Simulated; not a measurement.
Q: Rh (fcc (Cu type), Fm-3m) is relaxed with the unnamed program at the PBE level (PAW). What lattice parameters of the conventional cell result?

A: a = 3.830 Å.

Measured, for comparison: a (Å) 3.794 [static lattice; 0 K; as given in Daniel Mejia-Rodriguez, S. B. Trickey, Physical review. B. (2018), arXiv:1807.09216] against 3.830. The calculation is for a static lattice.

The cell was relaxed with PBE under the symmetry of its start. No spin polarisation was allowed.

Potentials: the later of the program's two PAW sets.
